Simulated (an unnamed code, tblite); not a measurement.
# The cluster C₂B₂: one state, many levels

Aim: run the singlet of the cluster C₂B₂ at one geometry on many levels, and compare frontier levels, spin and run time.

The runs use the unnamed code, Gaussian basis; as each input shows.

Levels to be run: GFN1-xTB, GFN2-xTB, PBE-D4/def2-TZVP, r2SCAN-D4/def2-TZVP, HSE06-D4/def2-TZVP, BHLYP-D4/def2-TZVP, PBE-QIDH/def2-TZVP, r2SCAN0-D4/def2-TZVP, ωB97X-V/def2-TZVP, PBE-D4/def2-SVP, PBE0-D4/def2-SVP, HF/6-31G, B3LYP-D4/6-31G, PBE0-D4/def2-TZVPD, PBE-D4/def2-TZVPD, r2SCAN-D4/def2-TZVPD, CCSD(T)/def2-TZVPP, MP2/def2-TZVP, RPA/def2-TZVP, CCSD(T)/def2-TZVPD.

1 further run of the same task is left out (set aside as unsound or not needed). Runs told in other sessions of the task aren't counted.

## 1. The relaxed structure

The singlet was relaxed beforehand with PBE0-D4/def2-TZVP. At that level it is the lowest of the isomers that a small search found.

4 atoms, charge 0, spin multiplicity 1.

Bond lengths: B1–C3 1.502 Å, B1–C4 1.502 Å, B2–C3 1.502 Å, B2–C4 1.502 Å, C3–C4 1.695 Å. Angles: C3–B1–C4 68.7°, C3–B2–C4 68.7°, B1–C3–B2 111.3°, B1–C3–C4 55.6°, B2–C3–C4 55.6°, B1–C4–B2 111.3°, B1–C4–C3 55.6°, B2–C4–C3 55.6°.

PBE0-D4/def2-TZVP was run before; its log isn't repeated, and its numbers join the tables.

## 2. GFN1-xTB

Tight binding, by tblite at 300 K electronic temperature and without a spin-polarisation term:

```python
tblite.interface.Calculator('GFN1-xTB', numbers, positions, charge=0, uhf=0).singlepoint()
```

Energy -183.9027 eV, HOMO -10.49 eV, LUMO -8.73 eV.

## 3. GFN2-xTB

Tight binding, by tblite at 300 K electronic temperature and without a spin-polarisation term:

```python
tblite.interface.Calculator('GFN2-xTB', numbers, positions, charge=0, uhf=0).singlepoint()
```

Energy -174.1738 eV, HOMO -8.74 eV, LUMO -7.85 eV.

## 4. PBE-D4/def2-TZVP

start.molden holds the orbitals of an earlier run on this state, given as this run's starting guess.

Contents of in.yaml:

```yaml
crystal:
  periodic: [false, false, false]
  atoms:
    - {symbol: B, position_ang: [0.824083, 0.675442, -0.633462]}
    - {symbol: B, position_ang: [-0.824050, -0.675487, 0.633438]}
    - {symbol: C, position_ang: [-0.454539, -0.108729, -0.707254]}
    - {symbol: C, position_ang: [0.454496, 0.108774, 0.707269]}
basis:
  gaussian: {orbitals: def2-TZVP, initial_orbitals: start.molden}
hamiltonian: {xc: pbe, dispersion: d4}
scf: {omitted_lower_state_checks: [starts]}
output: {orbitals: {seedname: orbitals}}
```

Started as:

```sh
> dft run in.yaml --threads 4 --pin off --events-out ev --progress --plain --max-ram 3916MiB
```

What it wrote:

```text
Functional definition: PBE
  name "PBE"
  cite "Perdew, Burke & Ernzerhof, Phys. Rev. Lett. 77, 3865 (1996) doi:10.1103/PhysRevLett.77.3865"
  parent pbe
  parameter kappa = 0.804
  parameter beta = 0.06672455060314922
  exchange = pbe_x(kappa = kappa, mu = beta*pi^2/3)
  correlation = pbe_c(beta = beta)
these checks for a lower state are left out or cut short: starts
698 factors; their error is unknown
mean field evaluation 1: about -3414.1653 eV, gradient 6.6e0 eV
mean field evaluation 2: about -3414.2239 eV, gradient 5.6e-2 eV
mean field evaluation 4: about -3414.2174 eV, gradient 7.7e-5 eV
mean field -3414.21740010 eV, -125.4701752142 hartree, gradient 8.2e-5 eV, S^2 0.000000; 0 other end points of the search recorded, 0 dependent functions left out
reference -3414.21743524 eV, -125.4701765053 hartree; 11, 11 occupied and 113, 113 virtual orbitals, 698 factors
Total energy: -3414.30549149 eV, -125.4734125130 hartree
Checks for a lower state left out: starts
```

Wall time 0.55 s (4 threads of Arm Neoverse V1, shared host).

HOMO -5.67 eV, LUMO -5.13 eV.

## 5. r2SCAN-D4/def2-TZVP

in.yaml: that of step 4 with these lines changed.

```diff
@@ -9,4 +9,4 @@
   gaussian: {orbitals: def2-TZVP, initial_orbitals: start.molden}
-hamiltonian: {xc: pbe, dispersion: d4}
+hamiltonian: {xc: r2scan, dispersion: d4}
 scf: {omitted_lower_state_checks: [starts]}
-output: {orbitals: {seedname: orbitals}}
+output: {forces: true, orbitals: {seedname: orbitals}}
```

Launched as before.

What it wrote, shortened:

```text
Functional definition: r2SCAN
  name "r2SCAN"
  cite "Furness, Kaplan, Ning, Perdew & Sun, J. Phys. Chem. Lett. 11, 8208 (2020) doi:10.1021/acs.jpclett.0c02405"
  cite "Furness, Kaplan, Ning, Perdew & Sun, J. Phys. Chem. Lett. 11, 9248 (2020) doi:10.1021/acs.jpclett.0c03077"
  parent r2scan
[...]
698 factors; their error is unknown
[...]
mean field -3416.61483868 eV, -125.5582794566 hartree, gradient 1.3e-5 eV, S^2 0.000000; 0 other end points of the search recorded, 0 dependent functions left out
[...]
reference -3416.61484960 eV, -125.5582798580 hartree; 11, 11 occupied and 113, 113 virtual orbitals, 698 factors
Total energy: -3416.63312715 eV, -125.5589515456 hartree
Atom 0 at     0.824083     0.675442    -0.633462 Å, force     0.092005     0.075731    -0.070772 eV/Å
Atom 1 at    -0.824050    -0.675487     0.633438 Å, force    -0.092490    -0.075494     0.071047 eV/Å
Atom 2 at    -0.454539    -0.108729    -0.707254 Å, force    -0.197246    -0.047372    -0.307442 eV/Å
Atom 3 at     0.454496     0.108774     0.707269 Å, force     0.197731     0.047134     0.307167 eV/Å
Dipole moment:    -0.000005    -0.000030     0.000008 e Å
Checks for a lower state left out: starts
```

Run time: 1.5 s. Hardware: 4 threads of Arm Neoverse V1, shared host.

From the report: HOMO -5.82 eV, LUMO -5.15 eV.

## 6. HSE06-D4/def2-TZVP

in.yaml: that of step 5 with these lines changed.

```diff
@@ -9,4 +9,4 @@
   gaussian: {orbitals: def2-TZVP, initial_orbitals: start.molden}
-hamiltonian: {xc: r2scan, dispersion: d4}
+hamiltonian: {xc: hse06, dispersion: d4}
 scf: {omitted_lower_state_checks: [starts]}
-output: {forces: true, orbitals: {seedname: orbitals}}
+output: {orbitals: {seedname: orbitals}}
```

Launched as before.

What it wrote, shortened:

```text
Functional definition: HSE06
  name "HSE06"
  cite "Heyd, Scuseria & Ernzerhof, J. Chem. Phys. 118, 8207 (2003) doi:10.1063/1.1564060"
  cite "Krukau, Vydrov, Izmaylov & Scuseria, J. Chem. Phys. 125, 224106 (2006) doi:10.1063/1.2404663"
  cite "Heyd & Scuseria, J. Chem. Phys. 120, 7274 (2004) doi:10.1063/1.1668634"
  cite "Ernzerhof & Perdew, J. Chem. Phys. 109, 3313 (1998) doi:10.1063/1.476928"
  cite "Perdew, Burke & Ernzerhof, Phys. Rev. Lett. 77, 3865 (1996) doi:10.1103/PhysRevLett.77.3865"
  parent pbe
[...]
  # The whole range is PBE's own exchange, as in plane waves. The composition of these papers is wPBEh.
[...]
698 factors; their error is unknown
57 factors; integrals over basis functions are off by at most 8.0e-7 eV
[...]
mean field -3413.72644512 eV, -125.4521329514 hartree, gradient 8.0e-5 eV, S^2 0.000000; 0 other end points of the search recorded, 0 dependent functions left out
reference -3413.72648007 eV, -125.4521342358 hartree; 11, 11 occupied and 113, 113 virtual orbitals, 698 factors
Total energy: -3413.79358866 eV, -125.4546004310 hartree
Checks for a lower state left out: starts
```

Wall time 0.8 s (4 threads of Arm Neoverse V1, shared host).

HOMO -6.08 eV, LUMO -4.92 eV.

## 7. BHLYP-D4/def2-TZVP

in.yaml: that of step 6 with these lines changed.

```diff
@@ -9,3 +9,3 @@
   gaussian: {orbitals: def2-TZVP, initial_orbitals: start.molden}
-hamiltonian: {xc: hse06, dispersion: d4}
+hamiltonian: {xc: {name: BHLYP}, dispersion: d4}
 scf: {omitted_lower_state_checks: [starts]}
```

Same command.

What it wrote:

```text
Functional definition: BHLYP
  name "BHLYP"
  cite "Becke, J. Chem. Phys. 98, 1372 (1993) doi:10.1063/1.464304"
  cite "Becke, Phys. Rev. A 38, 3098 (1988) doi:10.1103/PhysRevA.38.3098"
  cite "Lee, Yang & Parr, Phys. Rev. B 37, 785 (1988) doi:10.1103/PhysRevB.37.785"
  parameter a = 0.5
  exchange = (1 - a)*b88_x + a*exact_x
  correlation = lyp_c
these checks for a lower state are left out or cut short: starts
860 factors; their error is unknown
mean field evaluation 1: about -3415.7843 eV, gradient 4.7e0 eV
mean field evaluation 2: about -3415.8225 eV, gradient 3.8e-2 eV
mean field evaluation 4: about -3415.8433 eV, gradient 1.1e-4 eV
mean field evaluation 8: about -3415.8433 eV, gradient 1.6e-5 eV
mean field -3415.84327954 eV, -125.5299251814 hartree, gradient 1.6e-5 eV, S^2 0.000000; 0 other end points of the search recorded, 0 dependent functions left out
reference -3415.84342171 eV, -125.5299304058 hartree; 11, 11 occupied and 113, 113 virtual orbitals, 860 factors
Total energy: -3415.95513904 eV, -125.5340359423 hartree
Checks for a lower state left out: starts
```

Wall time 0.7 s (4 threads of Arm Neoverse V1, shared host).

From the report: HOMO -7.05 eV, LUMO -3.94 eV.

## 8. PBE-QIDH/def2-TZVP

in.yaml: that of step 7 with these lines changed.

```diff
@@ -9,4 +9,3 @@
   gaussian: {orbitals: def2-TZVP, initial_orbitals: start.molden}
-hamiltonian: {xc: {name: BHLYP}, dispersion: d4}
+hamiltonian: {xc: {name: PBE-QIDH}}
 scf: {omitted_lower_state_checks: [starts]}
-output: {orbitals: {seedname: orbitals}}
```

The command is unchanged.

What it wrote, shortened:

```text
Functional definition: PBE-QIDH
  name "PBE-QIDH"
  cite "Brémond, Sancho-García, Pérez-Jiménez & Adamo, J. Chem. Phys. 141, 031101 (2014) doi:10.1063/1.4890314"
  cite "Perdew, Burke & Ernzerhof, Phys. Rev. Lett. 77, 3865 (1996) doi:10.1103/PhysRevLett.77.3865"
[...]
786 factors; integrals over basis functions are off by at most 7.3e-4 eV
[...]
mean field -3407.42776316 eV, -125.2206606586 hartree, gradient 3.9e-6 eV, S^2 0.000000; 0 other end points of the search recorded, 0 dependent functions left out; unrestricted orbitals would lower it
4 core orbitals not correlated: weight in the atoms' cores, before any rotation towards them, 1.000 or more for the frozen orbitals, at most 0.000 for the correlated occupied ones
reference -3407.42777376 eV, -125.2206610481 hartree; 7, 7 occupied and 113, 113 virtual orbitals, 786 factors
second order -18.00465636 eV of doubles, -0.00000000 eV of singles
Total energy: -3413.42932588 eV, -125.4412140205 hartree
Checks for a lower state left out: starts
```

Run time: 0.95 s. Hardware: 4 threads of Arm Neoverse V1, shared host.

 Doubts: restricted state is unstable towards broken spin symmetry.

## 9. r2SCAN0-D4/def2-TZVP

in.yaml: that of step 8 with these lines changed.

```diff
@@ -9,3 +9,4 @@
   gaussian: {orbitals: def2-TZVP, initial_orbitals: start.molden}
-hamiltonian: {xc: {name: PBE-QIDH}}
+hamiltonian: {xc: {name: r2SCAN0}, dispersion: d4}
 scf: {omitted_lower_state_checks: [starts]}
+output: {orbitals: {seedname: orbitals}}
```

Launched as before.

What it wrote, shortened:

```text
Functional definition: r2SCAN0
  name "r2SCAN0"
  cite "Bursch, Neugebauer, Ehlert & Grimme, J. Chem. Phys. 156, 134105 (2022) doi:10.1063/5.0086040"
  cite "Furness, Kaplan, Ning, Perdew & Sun, J. Phys. Chem. Lett. 11, 8208 (2020) doi:10.1021/acs.jpclett.0c02405"
  cite "Furness, Kaplan, Ning, Perdew & Sun, J. Phys. Chem. Lett. 11, 9248 (2020) doi:10.1021/acs.jpclett.0c03077"
  parent r2scan
[...]
698 factors; their error is unknown
[...]
mean field -3415.72133790 eV, -125.5254439086 hartree, gradient 1.4e-5 eV, S^2 0.000000; 0 other end points of the search recorded, 0 dependent functions left out
reference -3415.72134657 eV, -125.5254442275 hartree; 11, 11 occupied and 113, 113 virtual orbitals, 698 factors
Total energy: -3415.74338397 eV, -125.5262540869 hartree
Checks for a lower state left out: starts
```

Wall time 1.4 s (4 threads of Arm Neoverse V1, shared host).

Report: HOMO -6.54 eV, LUMO -4.58 eV.

## 10. ωB97X-V/def2-TZVP

in.yaml: that of step 9 with these lines changed.

```diff
@@ -9,3 +9,3 @@
   gaussian: {orbitals: def2-TZVP, initial_orbitals: start.molden}
-hamiltonian: {xc: {name: r2SCAN0}, dispersion: d4}
+hamiltonian: {xc: {name: wB97X-V}}
 scf: {omitted_lower_state_checks: [starts]}
```

Same command.

What it wrote, shortened:

```text
Functional definition: wB97X-V
  name "wB97X-V"
  cite "Mardirossian & Head-Gordon, Phys. Chem. Chem. Phys. 16, 9904 (2014) doi:10.1039/C3CP54374A"
  cite "Becke, J. Chem. Phys. 107, 8554 (1997) doi:10.1063/1.475007"
  cite "Vydrov & Van Voorhis, J. Chem. Phys. 133, 244103 (2010) doi:10.1063/1.3521275"
[...]
      + integral(e_c_pw_opposite_spin*poly(b97_u_opposite, cos0, cos1)) + vv10(b, c)
[...]
698 factors; their error is unknown
170 factors; integrals over basis functions are off by at most 8.6e-6 eV
[...]
mean field -3416.74385662 eV, -125.5630207785 hartree, gradient 1.9e-5 eV, S^2 0.000000; 0 other end points of the search recorded, 0 dependent functions left out
reference -3416.74385494 eV, -125.5630207169 hartree; 11, 11 occupied and 113, 113 virtual orbitals, 698 factors
Total energy: -3416.74385494 eV, -125.5630207169 hartree
Checks for a lower state left out: starts
```

It took 1.9 s on 4 threads of Arm Neoverse V1, shared host.

From the report: HOMO -8.17 eV, LUMO -2.91 eV.

## 11. PBE-D4/def2-SVP

in.yaml: that of step 10 with these lines changed.

```diff
@@ -8,4 +8,4 @@
 basis:
-  gaussian: {orbitals: def2-TZVP, initial_orbitals: start.molden}
-hamiltonian: {xc: {name: wB97X-V}}
+  gaussian: {orbitals: def2-SVP, initial_orbitals: start.molden}
+hamiltonian: {xc: pbe, dispersion: d4}
 scf: {omitted_lower_state_checks: [starts]}
```

The command is unchanged.

What it wrote:

```text
Functional definition: PBE
  name "PBE"
  cite "Perdew, Burke & Ernzerhof, Phys. Rev. Lett. 77, 3865 (1996) doi:10.1103/PhysRevLett.77.3865"
  parent pbe
  parameter kappa = 0.804
  parameter beta = 0.06672455060314922
  exchange = pbe_x(kappa = kappa, mu = beta*pi^2/3)
  correlation = pbe_c(beta = beta)
these checks for a lower state are left out or cut short: starts
624 factors; their error is unknown
mean field evaluation 1: about -3410.3767 eV, gradient 5.9e0 eV
mean field evaluation 2: about -3410.4957 eV, gradient 8.7e-2 eV
mean field evaluation 4: about -3410.4701 eV, gradient 7.0e-5 eV
mean field -3410.47006804 eV, -125.3324633010 hartree, gradient 7.2e-5 eV, S^2 0.000000; 0 other end points of the search recorded, 0 dependent functions left out
reference -3410.47009418 eV, -125.3324642616 hartree; 11, 11 occupied and 45, 45 virtual orbitals, 624 factors
Total energy: -3410.55815044 eV, -125.3357002693 hartree
Checks for a lower state left out: starts
```

Wall time 0.3 s (4 threads of Arm Neoverse V1, shared host).

From the report: HOMO -5.53 eV, LUMO -5.13 eV.

## 12. PBE0-D4/def2-SVP

in.yaml: that of step 11 with these lines changed.

```diff
@@ -9,3 +9,3 @@
   gaussian: {orbitals: def2-SVP, initial_orbitals: start.molden}
-hamiltonian: {xc: pbe, dispersion: d4}
+hamiltonian: {xc: pbe0, dispersion: d4}
 scf: {omitted_lower_state_checks: [starts]}
```

The command is unchanged.

What it wrote:

```text
Functional definition: PBE0
  name "PBE0"
  cite "Adamo & Barone, J. Chem. Phys. 110, 6158 (1999) doi:10.1063/1.478522"
  cite "Perdew, Burke & Ernzerhof, Phys. Rev. Lett. 77, 3865 (1996) doi:10.1103/PhysRevLett.77.3865"
  parent pbe
  parameter a = 0.25
  parameter kappa = 0.804
  parameter beta = 0.06672455060314922
  exchange = (1 - a)*pbe_x(kappa = kappa, mu = beta*pi^2/3) + a*exact_x
  correlation = pbe_c(beta = beta)
these checks for a lower state are left out or cut short: starts
624 factors; their error is unknown
mean field evaluation 1: about -3410.0526 eV, gradient 3.9e0 eV
mean field evaluation 2: about -3410.1053 eV, gradient 4.0e-2 eV
mean field evaluation 4: about -3410.1051 eV, gradient 2.7e-5 eV
mean field -3410.10508265 eV, -125.3190503353 hartree, gradient 2.9e-5 eV, S^2 0.000000; 0 other end points of the search recorded, 0 dependent functions left out
reference -3410.10510216 eV, -125.3190510521 hartree; 11, 11 occupied and 45, 45 virtual orbitals, 624 factors
Total energy: -3410.17736839 eV, -125.3217067872 hartree
Checks for a lower state left out: starts
```

It took 0.3 s on 4 threads of Arm Neoverse V1, shared host.

From the report: HOMO -6.30 eV, LUMO -4.60 eV.

## 13. HF/6-31G

in.yaml: that of step 12 with these lines changed.

```diff
@@ -8,4 +8,4 @@
 basis:
-  gaussian: {orbitals: def2-SVP, initial_orbitals: start.molden}
-hamiltonian: {xc: pbe0, dispersion: d4}
+  gaussian: {orbitals: 6-31G}
+hamiltonian: {xc: hf}
 scf: {omitted_lower_state_checks: [starts]}
```

Same command.

What it wrote:

```text
Functional definition: HF
  name "HF"
  cite "Fock, Z. Phys. 61, 126 (1930) doi:10.1007/BF01340294"
  parent pbe
  exchange = exact_x
  correlation = 0
these checks for a lower state are left out or cut short: starts
506 factors; integrals over basis functions are off by at most 1.4e-4 eV
mean field evaluation 1: about -3390.6684 eV, gradient 1.3e1 eV
mean field evaluation 2: about -3390.6767 eV, gradient 1.3e1 eV
mean field evaluation 4: about -3391.5899 eV, gradient 1.8e0 eV
mean field evaluation 8: about -3391.6114 eV, gradient 1.6e-2 eV
mean field -3391.61142161 eV, -124.6394208273 hartree, gradient 3.0e-5 eV, S^2 0.000000; 0 other end points of the search recorded, 0 dependent functions left out
reference -3391.61142161 eV, -124.6394208273 hartree; 11, 11 occupied and 25, 25 virtual orbitals, 506 factors
Total energy: -3391.61142161 eV, -124.6394208273 hartree
Checks for a lower state left out: starts
```

Wall time 0.1 s (4 threads of Arm Neoverse V1, shared host).

HOMO -7.49 eV, LUMO -1.78 eV.

## 14. B3LYP-D4/6-31G

in.yaml: that of step 13 with these lines changed.

```diff
@@ -9,3 +9,3 @@
   gaussian: {orbitals: 6-31G}
-hamiltonian: {xc: hf}
+hamiltonian: {xc: {name: B3LYP}, dispersion: d4}
 scf: {omitted_lower_state_checks: [starts]}
```

Launched as before.

What it wrote, shortened:

```text
Functional definition: B3LYP
  name "B3LYP"
  cite "Stephens, Devlin, Chabalowski & Frisch, J. Phys. Chem. 98, 11623 (1994) doi:10.1021/j100096a001"
  cite "Becke, Phys. Rev. A 38, 3098 (1988) doi:10.1103/PhysRevA.38.3098"
  cite "Lee, Yang & Parr, Phys. Rev. B 37, 785 (1988) doi:10.1103/PhysRevB.37.785"
  cite "Vosko, Wilk & Nusair, Can. J. Phys. 58, 1200 (1980) doi:10.1139/p80-159"
[...]
506 factors; integrals over basis functions are off by at most 1.4e-4 eV
[...]
mean field -3415.93057403 eV, -125.5331331946 hartree, gradient 1.4e-5 eV, S^2 0.000000; 0 other end points of the search recorded, 0 dependent functions left out
reference -3415.93077538 eV, -125.5331405942 hartree; 11, 11 occupied and 25, 25 virtual orbitals, 506 factors
Total energy: -3416.07671766 eV, -125.5385038740 hartree
Checks for a lower state left out: starts
```

It took 0.25 s on 4 threads of Arm Neoverse V1, shared host.

Report: HOMO -5.92 eV, LUMO -4.45 eV.

## 15. PBE0-D4/def2-TZVPD

in.yaml: that of step 14 with these lines changed.

```diff
@@ -8,4 +8,4 @@
 basis:
-  gaussian: {orbitals: 6-31G}
-hamiltonian: {xc: {name: B3LYP}, dispersion: d4}
+  gaussian: {orbitals: def2-TZVPD, initial_orbitals: start.molden}
+hamiltonian: {xc: pbe0, dispersion: d4}
 scf: {omitted_lower_state_checks: [starts]}
```

The command is unchanged.

What it wrote:

```text
Functional definition: PBE0
  name "PBE0"
  cite "Adamo & Barone, J. Chem. Phys. 110, 6158 (1999) doi:10.1063/1.478522"
  cite "Perdew, Burke & Ernzerhof, Phys. Rev. Lett. 77, 3865 (1996) doi:10.1103/PhysRevLett.77.3865"
  parent pbe
  parameter a = 0.25
  parameter kappa = 0.804
  parameter beta = 0.06672455060314922
  exchange = (1 - a)*pbe_x(kappa = kappa, mu = beta*pi^2/3) + a*exact_x
  correlation = pbe_c(beta = beta)
these checks for a lower state are left out or cut short: starts
678 factors; their error is unknown
mean field evaluation 1: about -3413.8805 eV, gradient 2.5e0 eV
mean field evaluation 2: about -3413.8873 eV, gradient 1.0e-2 eV
mean field evaluation 4: about -3413.8939 eV, gradient 8.1e-5 eV
mean field evaluation 8: about -3413.8939 eV, gradient 1.5e-5 eV
mean field -3413.89390038 eV, -125.4582868186 hartree, gradient 1.5e-5 eV, S^2 0.000000; 0 other end points of the search recorded, 0 dependent functions left out
reference -3413.89393034 eV, -125.4582879195 hartree; 11, 11 occupied and 137, 137 virtual orbitals, 678 factors
Total energy: -3413.96619657 eV, -125.4609436546 hartree
Checks for a lower state left out: starts
```

Wall time 0.9 s (4 threads of Arm Neoverse V1, shared host).

Report: HOMO -6.45 eV, LUMO -4.58 eV.

## 16. PBE-D4/def2-TZVPD

in.yaml: that of step 15 with these lines changed.

```diff
@@ -9,3 +9,3 @@
   gaussian: {orbitals: def2-TZVPD, initial_orbitals: start.molden}
-hamiltonian: {xc: pbe0, dispersion: d4}
+hamiltonian: {xc: pbe, dispersion: d4}
 scf: {omitted_lower_state_checks: [starts]}
```

The command is unchanged.

What it wrote:

```text
Functional definition: PBE
  name "PBE"
  cite "Perdew, Burke & Ernzerhof, Phys. Rev. Lett. 77, 3865 (1996) doi:10.1103/PhysRevLett.77.3865"
  parent pbe
  parameter kappa = 0.804
  parameter beta = 0.06672455060314922
  exchange = pbe_x(kappa = kappa, mu = beta*pi^2/3)
  correlation = pbe_c(beta = beta)
these checks for a lower state are left out or cut short: starts
678 factors; their error is unknown
mean field evaluation 1: about -3414.1664 eV, gradient 7.3e0 eV
mean field evaluation 2: about -3414.2338 eV, gradient 7.1e-2 eV
mean field evaluation 4: about -3414.2263 eV, gradient 1.2e-4 eV
mean field evaluation 8: about -3414.2263 eV, gradient 1.3e-5 eV
mean field -3414.22628387 eV, -125.4705016864 hartree, gradient 1.3e-5 eV, S^2 0.000000; 0 other end points of the search recorded, 0 dependent functions left out
reference -3414.22632336 eV, -125.4705031377 hartree; 11, 11 occupied and 137, 137 virtual orbitals, 678 factors
Total energy: -3414.31437961 eV, -125.4737391454 hartree
Checks for a lower state left out: starts
```

It took 0.8 s on 4 threads of Arm Neoverse V1, shared host.

From the report: HOMO -5.68 eV, LUMO -5.14 eV.

(Part 1 of 2 ends here.)
